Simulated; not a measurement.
**CH₄ (triplet): one geometry, many settings at distance H1–H2 along a hydrogen transfer = 0.829 Å**

What do other methods and options give for CH₄ (triplet) at this geometry, and how long do they take?

Computed with an electronic-structure code, Gaussian basis. Level: the settings change from run to run.

5 further runs of the same task are left out: 5 that didn't finish.

### 1 What is computed

The geometry derives from fragments relaxed apart (PBE0/def2-TZVP) and kept rigid, so it is no stationary point. A hydrogen atom is moved between rigid fragments.

5 atoms, charge 0, spin multiplicity 3.

Atoms are counted from 1 here; the program's logs count them from 0.

Bond lengths: H1–H2 0.829 Å, H2–C3 1.299 Å, C3–H4 1.079 Å, C3–H5 1.079 Å. Angles: H1–H2–C3 180.0°, H2–C3–H4 112.6°, H2–C3–H5 112.6°, H4–C3–H5 134.8°.

### 2 BCCD(T) on ROHF/6-31G

Input file in.yaml:

```yaml
crystal:
  periodic: [false, false, false]
  atoms:
    - {symbol: H, position_ang: [-1.964765, 0.000000, 0.000000]}
    - {symbol: H, position_ang: [-1.135765, 0.000000, 0.000000]}
    - {symbol: C, position_ang: [0.163235, 0.000000, 0.000000]}
    - {symbol: H, position_ang: [0.577703, 0.000000, 0.996161]}
    - {symbol: H, position_ang: [0.577703, 0.000000, -0.996161]}
basis:
  gaussian: {orbitals: 6-31G}
magnetization: {spin_polarized: false, initial_magnetization: 2}
correlation: {method: bccd_t, electrons: all}
accuracy: high
scf: {lower_state_search: full}
```

Started as:

```bash
> dft run in.yaml --threads 1 --pin off --events-out ev --progress --plain --max-ram 2393MiB
```

Standard output (excerpt; [...] marks lines left out):

```text
Functional definition: HF
  name "HF"
  cite "Fock, Z. Phys. 61, 126 (1930) doi:10.1007/BF01340294"
  parent pbe
[...]
400 factors; integrals over basis functions are off by at most 3.1e-9 eV
[...]
mean field -1088.20729090 eV, -39.9908803273 hartree, gradient 1.5e-8 eV, S^2 2.000000; 5 other end points of the search recorded, 0 dependent functions left out
reference -1088.20729090 eV, -39.9908803273 hartree; 6, 4 occupied and 11, 13 virtual orbitals, 400 factors
second order -2.27804918 eV of doubles, -0.18333965 eV of singles
cycle   1  -2.91112124 eV  change   -4.4e-1 eV  update   5.0e-2
[...]
cycle  20  -3.08176421 eV  change   3.4e-10 eV  update  6.5e-10
perturbative correction -0.03453852 eV, -0.0012692673 hartree
Total energy: -1091.32359364 eV, -40.1054023405 hartree
```

Run time: 0.63 s. Hardware: 1 thread of Arm Neoverse V1, shared host.

From the report: correlation -3.1163 eV; largest double amplitude 0.06.

### 3 CASCI(2,3)/STO-3G

Edit in.yaml of step 2 so:

```diff
@@ -9,6 +9,6 @@
 basis:
-  gaussian: {orbitals: 6-31G}
+  gaussian: {orbitals: STO-3G}
 magnetization: {spin_polarized: false, initial_magnetization: 2}
-correlation: {method: bccd_t, electrons: all}
-accuracy: high
-scf: {lower_state_search: full}
+correlation: {active_space: {window: {electrons: 2, orbitals: 3}, fixed_orbitals: true, states: [{multiplicity: 3, weights: [1, 1]}]}}
+scf: {lower_state_search: off}
+output: {forces: true}
```

Same command.

Standard output (excerpt; [...] marks lines left out):

```text
Functional definition: HF
  name "HF"
  cite "Fock, Z. Phys. 61, 126 (1930) doi:10.1007/BF01340294"
  parent pbe
[...]
124 factors; integrals over basis functions are off by at most 2.4e-8 eV
[...]
mean field -1074.75804991 eV, -39.4966298372 hartree, gradient 1.6e-6 eV, S^2 2.000000; 0 other end points of the search recorded, 0 dependent functions left out
reference -1074.75804991 eV, -39.4966298372 hartree; 6, 4 occupied and 3, 5 virtual orbitals, 124 factors
state -1074.75804991 eV, -39.4966298372 hartree
state -1060.93093573 eV, -38.9884927634 hartree
[...]
Total energy: -1067.84449282 eV, -39.2425613003 hartree
Atom 0 at    -1.964765     0.000000     0.000000 Å, force     0.060182    -0.000000     0.000000 eV/Å
Atom 1 at    -1.135765     0.000000     0.000000 Å, force    -2.281240    -0.000000     0.000000 eV/Å
Atom 2 at     0.163235     0.000000     0.000000 Å, force     1.594044    -0.000000    -0.000000 eV/Å
Atom 3 at     0.577703     0.000000     0.996161 Å, force     0.313507    -0.000000     7.371752 eV/Å
Atom 4 at     0.577703     0.000000    -0.996161 Å, force     0.313507     0.000000    -7.371752 eV/Å
Dipole moment:    -0.074235    -0.000000    -0.000000 e Å
Checks for a lower state left out: starts, cluster_reference, orbital_swaps, neighbouring_geometries, increment
```

Wall time 0.09 s (1 thread of Arm Neoverse V1, shared host).


### 4 CCSDT(Q)/B/6-31G

Input file in.yaml:

```yaml
crystal:
  periodic: [false, false, false]
  atoms:
    - {symbol: H, position_ang: [-1.964765, 0.000000, 0.000000]}
    - {symbol: H, position_ang: [-1.135765, 0.000000, 0.000000]}
    - {symbol: C, position_ang: [0.163235, 0.000000, 0.000000]}
    - {symbol: H, position_ang: [0.577703, 0.000000, 0.996161]}
    - {symbol: H, position_ang: [0.577703, 0.000000, -0.996161]}
basis:
  gaussian: {orbitals: 6-31G}
magnetization: {spin_polarized: true, initial_magnetization: 2}
hamiltonian: {xc: {name: PBE}}
correlation: {method: ccsdt_q_b, electrons: outside_noble_gas}
```

The command is unchanged.

Standard output (excerpt; [...] marks lines left out):

```text
Functional definition: PBE
  name "PBE"
  cite "Perdew, Burke & Ernzerhof, Phys. Rev. Lett. 77, 3865 (1996) doi:10.1103/PhysRevLett.77.3865"
  parent pbe
[...]
385 factors; integrals over basis functions are off by at most 1.7e-7 eV
[...]
mean field -1094.93633836 eV, -40.2381682603 hartree, gradient 4.3e-6 eV, S^2 2.007912; 0 other end points of the search recorded, 0 dependent functions left out
1 core orbitals not correlated: weight in the atoms' cores, before any rotation towards them, 1.000 or more for the frozen orbitals, at most 0.000 for the correlated occupied ones
reference -1088.35916344 eV, -39.9964615400 hartree; 5, 3 occupied and 11, 13 virtual orbitals, 385 factors
second order -2.23023769 eV of doubles, -0.12144984 eV of singles
cycle   1  -2.70572412 eV  change   -3.6e-1 eV  update   4.4e-2
[...]
cycle  13  -2.92192941 eV  change    4.5e-7 eV  update   2.2e-7
perturbative correction -0.00261759 eV, -0.0000961946 hartree
Total energy: -1091.28371044 eV, -40.1039366600 hartree
```

Run time: 2.8 s. Hardware: 1 thread of Arm Neoverse V1, shared host.

From the report: ⟨S²⟩ of the determinant 2.008 (pure triplet: 2.00); correlation -2.9245 eV; T1 0.014; largest double amplitude 0.06. The orbitals are Kohn-Sham ones, so correlation energy and T1 don't compare with those on Hartree-Fock orbitals.

### 5 The runs in one table

Where basis and cores are those of an earlier FCI/6-31G run (-1091.3043 eV), and the state is the same kind, the miss against it is given.

```
                                     level         correlated  functions  energy (eV)  from FCI (meV)    time
                     BCCD(T) on ROHF/6-31G                all         17   -1091.3236                  0.63 s
CASCI(2,3)/STO-3G (mean of several states)                             9   -1067.8445                  0.09 s
        CCSDT(Q)/B/6-31G (on PBE orbitals)  outside noble gas         17   -1091.2837            20.6   2.8 s
```

### 6 Results

```
quantity                                               value
    runs                                                   3
quickest  CASCI(2,3)/STO-3G (mean of several states), 0.09 s
 slowest           CCSDT(Q)/B/6-31G (on PBE orbitals), 2.8 s
```

In words: Total energies in different bases, with other cores or another treatment of relativity can't be set against each other. CCSDT(Q)/B/6-31G (on PBE orbitals) took 31 times as long as CASCI(2,3)/STO-3G (mean of several states); the jobs differ in more than the method. Cores frozen from Kohn-Sham orbitals shift the total energy.
